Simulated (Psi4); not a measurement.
**PBE0/def2-TZVPP run of CH3F (fluoromethane)**

What is the energy change on altering one bond length of CH3F (fluoromethane) at PBE0/def2-TZVPP? 

The calculation is run with Psi4 1.11.

12 further runs of the same task are left out: 9 that didn't finish, 3 set aside as unsound or not needed.

**Measured values to compare with.**

NIST CCCBDB quotes, for the gas: dipole moment 1.85 D.

The results are compared with them further down.

**1. The molecule**

The species is CH3F (5 atoms), meant as a singlet with charge 0. As SMILES, `CF`. Geometry: relaxed at PBE0-D4/def2-TZVP.

Bond lengths: C1–F2 1.376 Å, C1–H3 1.092 Å, C1–H4 1.092 Å, C1–H5 1.092 Å. Angles: F2–C1–H3 109.1°, F2–C1–H4 109.1°, F2–C1–H5 109.1°, H3–C1–H4 109.9°, H3–C1–H5 109.9°, H4–C1–H5 109.9°.

**2. The energy at PBE0/def2-TZVPP**

calc.in

```
memory 1600 MB

molecule {
  0 1
  C     -0.050700     0.032900     0.007800
  F      1.094100    -0.710500    -0.168600
  H     -0.918700    -0.626900    -0.058000
  H     -0.104800     0.796000    -0.772000
  H     -0.019800     0.508500     0.990700
  symmetry c1
}

set basis def2-TZVPP
set puream true
set e_convergence 1e-09
set d_convergence 1e-08
set scf_type pk
set dft_radial_points 99
set dft_spherical_points 590

energy_value, wavefunction = energy('pbe0', return_wfn=True)
oeprop(wavefunction, 'QUADRUPOLE', 'WIBERG_LOWDIN_INDICES', 'MULLIKEN_CHARGES')
```

Run with:

```
$ psi4 -n 1 calc.in calc.out
```

calc.out:

```text
[...]
  Running in c1 symmetry.
[...]
  Nuclear repulsion =   37.451250055602642
[...]
  Multiplicity = 1
[...]
  Nalpha       = 9
  Nbeta        = 9
[...]
    Number of basis functions: 104
[...]
   @RKS iter   1:  -139.55697061180021   -3.57599e-01   4.43972e-03 DIIS/ADIIS
[...]
   @RKS iter   9:  -139.65488230126459   -6.70752e-12   3.72211e-09 DIIS
[...]
    Orbital Energies [Eh]
    ---------------------
    Doubly Occupied:
       1A    -24.750934     2A    -10.290926     3A     -1.224037
       4A     -0.721990     5A     -0.506703     6A     -0.499850
       7A     -0.499834     8A     -0.360497     9A     -0.360485
[...]
  @RKS Final Energy:  -139.65488230126459
   => Energetics <=
    Nuclear Repulsion Energy =             37.4512500556026424
    One-Electron Energy =                -266.6654306281232607
    Two-Electron Energy =                 102.3464345148937582
    DFT Exchange-Correlation Energy =     -12.7871362436377431
    Empirical Dispersion Energy =           0.0000000000000000
    VV10 Nonlocal Energy =                  0.0000000000000000
    Total Energy =                       -139.6548823012645926
[...]
 Multipole Moments:
 ------------------------------------------------------------------------------------
     Multipole            Electronic (a.u.)      Nuclear  (a.u.)        Total (a.u.)
 ------------------------------------------------------------------------------------
 L = 1.  Multiply by 2.5417464519 to convert [e a0] to [Debye]
 Dipole X            :          2.4785325           -3.0609235           -0.5823910
 Dipole Y            :         -1.6096649            1.9878344            0.3781695
 Dipole Z            :         -0.3818916            0.4716312            0.0897396
 Magnitude           :                                                    0.7001747
 L = 2.  Multiply by 1.3450342976 to convert [e a0^2] to [Debye ang]
 Quadrupole XX       :        -36.7043444           27.7712339           -8.9331105
 Quadrupole XY       :         14.4184029          -14.3278236            0.0905793
[...]
  Mulliken Charges: (a.u.)
   Center  Symbol    Alpha    Beta     Spin     Total
       1     C     3.02455  3.02455  0.00000 -0.04910
       2     F     4.61966  4.61966  0.00000 -0.23932
       3     H     0.45192  0.45192  0.00000  0.09616
       4     H     0.45194  0.45194  0.00000  0.09613
       5     H     0.45193  0.45193  0.00000  0.09614
   Total alpha =  9.00000, Total beta =  9.00000, Total charge = -0.00000
  Wiberg Bond Indices using Orthogonal Lowdin Orbitals:
[...]
```

It took 50 s on 1 thread of AMD EPYC, shared host; peak memory 0.64 GiB.

**3. The distorted shape: energy and forces at PBE0/def2-TZVPP**

ch3f.xyz

```xyz
5
CH3F
C     -0.034471    -0.196017     0.241726
F      1.110329    -0.939417     0.065326
H     -0.902471    -0.855817     0.175926
H     -0.104800     0.796000    -0.772000
H     -0.003571     0.279583     1.224626
```

ch3f.py

```python
import psi4

psi4.set_memory(1600000000)
psi4.set_num_threads(1)
psi4.set_output_file('ch3f.out', False)

with open('ch3f.xyz') as f:
    atoms = ''.join(f.readlines()[2:])
geom = psi4.geometry('0 1\n' + atoms + 'symmetry c1')

options = {'basis': 'def2-TZVPP', 'puream': True, 'e_convergence': 1e-09, 'd_convergence': 1e-08, 'scf_type': 'pk', 'dft_radial_points': 99, 'dft_spherical_points': 590}
psi4.set_options(options)

energy_value, wavefunction = psi4.gradient("pbe0", return_wfn=True)
psi4.oeprop(wavefunction, "DIPOLE", "MULLIKEN_CHARGES", "WIBERG_LOWDIN_INDICES")
print('gradient / Eh bohr^-1')
print(energy_value.np.round(6))
print(f'energy = {wavefunction.energy():.10f} Eh')
```

Run with:

```
$ python ch3f.py
```

ch3f.out, cut to the lines that bear on the results:

```text
[...]
  Running in c1 symmetry.
[...]
  Nuclear repulsion =   36.431437655042977
[...]
  Multiplicity = 1
[...]
  Nalpha       = 9
  Nbeta        = 9
[...]
    Number of basis functions: 104
[...]
   @RKS iter   1:  -139.52040456320069   -4.09834e-01   4.27629e-03 ADIIS/DIIS
[...]
   @RKS iter  10:  -139.61755760697898   -1.67688e-12   1.41403e-09 DIIS
[...]
  @RKS Final Energy:  -139.61755760697898
   => Energetics <=
    Nuclear Repulsion Energy =             36.4314376550429770
    One-Electron Energy =                -264.5793768559188379
    Two-Electron Energy =                 101.2430584128142357
    DFT Exchange-Correlation Energy =     -12.7126768189173536
    Empirical Dispersion Energy =           0.0000000000000000
    VV10 Nonlocal Energy =                  0.0000000000000000
    Total Energy =                       -139.6175576069789770
[...]
  -Total Gradient:
     Atom            X                  Y                   Z
    ------   -----------------  -----------------  -----------------
       1       -0.003780349050    -0.047124330392     0.054189304030
       2        0.008830257053    -0.007360421136     0.000403616293
       3       -0.000569215354    -0.003386464027     0.005322497157
       4       -0.003226238773     0.062107743379    -0.064473725668
       5       -0.001254210872    -0.004236583271     0.004558158266
[...]
 Multipole Moments:
 ------------------------------------------------------------------------------------
     Multipole            Electronic (a.u.)      Nuclear  (a.u.)        Total (a.u.)
 ------------------------------------------------------------------------------------
 L = 1.  Multiply by 2.5417464519 to convert [e a0] to [Debye]
 Dipole X            :          2.5228497           -3.0752392           -0.5523894
 Dipole Y            :         -1.9135430            2.1897627            0.2762197
 Dipole Z            :         -0.0908759            0.2652844            0.1744085
 Magnitude           :                                                    0.6417552
[...]
  Mulliken Charges: (a.u.)
   Center  Symbol    Alpha    Beta     Spin     Total
       1     C     3.02336  3.02336  0.00000 -0.04672
       2     F     4.60996  4.60996  0.00000 -0.21992
       3     H     0.44439  0.44439  0.00000  0.11121
[...]
```

Standard output:

```text
gradient / Eh bohr^-1
[[-0.00378  -0.047124  0.054189]
 [ 0.00883  -0.00736   0.000404]
 [-0.000569 -0.003386  0.005322]
 [-0.003226  0.062108 -0.064474]
 [-0.001254 -0.004237  0.004558]]
energy = -139.6175576070 Eh
```

Wall time 83 s (1 thread of AMD EPYC, shared host); peak memory 0.63 GiB.

**4. What came out**

Level: PBE0/def2-TZVPP.

| quantity | value |
| --- | --- |
| first shape: total energy | -139.65488 Eh |
| first shape: dipole moment | 1.78 D |
| first shape: HOMO energy | -9.81 eV |
| first shape: LUMO energy | 1.68 eV |
| first shape: HOMO–LUMO gap | 11.49 eV |
| distorted shape: total energy | -139.61756 Eh |
| distorted shape: dipole moment | 1.63 D |
| distorted shape: HOMO energy | -9.23 eV |
| distorted shape: LUMO energy | 0.73 eV |
| distorted shape: HOMO–LUMO gap | 9.97 eV |
| distorted shape: largest force on an atom | 4.606 eV/Å |
| energy change with the C1–H4 bond stretched from 1.092 to 1.420 Å | 1.016 eV |

In words: With the C1–H4 bond stretched from 1.092 to 1.420 Å the energy rises by 1.02 eV (98 kJ/mol). Mulliken charges (first shape) run from -0.24 on F2 to +0.10 on H3. Experiment gives 1.85 D for the dipole moment (NIST CCCBDB), so the computed value is 0.07 D (4 %) too low. Mulliken charges (distorted shape) run from -0.22 on F2 to +0.11 on H3; they depend strongly on the basis.
